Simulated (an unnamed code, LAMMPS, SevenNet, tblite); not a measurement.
**How well does each level of theory give the elastic constant C12 of wurtzite ZnO?**

Reference value: 118 GPa (measured, temperature not stated, no zero-point or thermal correction; as tabulated in Oses et al. (2018), arXiv:1811.08464).

**Question.** What do ReaxFF ZnOH, GFN1-xTB, SevenNet-l3i5, LDA, PBE, PBEsol, r²SCAN give, and how far is each from the reference?

**Answer.** 
```json
[
 {"level (code)": "ReaxFF ZnOH (LAMMPS)", "value (GPa)": "114", "cell (Å³/atom)": "12.35", "difference (%)": "-3.4"},
 {"level (code)": "GFN1-xTB (tblite)", "value (GPa)": "39.8", "cell (Å³/atom)": "15.51", "difference (%)": "-66"},
 {"level (code)": "SevenNet-l3i5 (SevenNet)", "value (GPa)": "112", "cell (Å³/atom)": "12.42", "difference (%)": "-5.1"},
 {"level (code)": "LDA (unnamed code)", "value (GPa)": "139", "cell (Å³/atom)": "11.33", "difference (%)": "+17.8"},
 {"level (code)": "PBE (unnamed code)", "value (GPa)": "107", "cell (Å³/atom)": "12.32", "difference (%)": "-9.3"},
 {"level (code)": "PBEsol (unnamed code)", "value (GPa)": "124", "cell (Å³/atom)": "11.78", "difference (%)": "+5.1"},
 {"level (code)": "r²SCAN (unnamed code)", "value (GPa)": "129", "cell (Å³/atom)": "11.81", "difference (%)": "+9.3"}
]
```

Leaving aside ReaxFF ZnOH, which can be fitted to such values or carry a doubt: The reference's temperature isn't stated, so close values are not ranked against it. Off by more than 25 % (a bound picked here): GFN1-xTB (-66 %).

The reference has no zero-point or thermal correction, while the calculations are for a static lattice, so the differences are not the levels' errors alone.  GFN1-xTB: the relaxed volume lies over a fifth from the starting cell. GFN1-xTB: the method was fitted mainly to molecules. GFN1-xTB: the run uses a supercell at the zone centre in place of a k mesh. Each level is taken at its own relaxed cell. Cutoffs differ between the levels. The unnamed code's density-functional and Hartree–Fock values are scalar-relativistic unless marked +SOC, with PAW data made under PBE.

Empirical potentials (ReaxFF ZnOH) are fitted to chosen data, which need not cover the solid at hand: agreement can be built in, and what lay outside the fit can be far off. Machine-learned potentials (SevenNet-l3i5) are trained on DFT data, which may include these solids.

Differences are worked out from the printed values.

The unnamed code is a first-principles code.
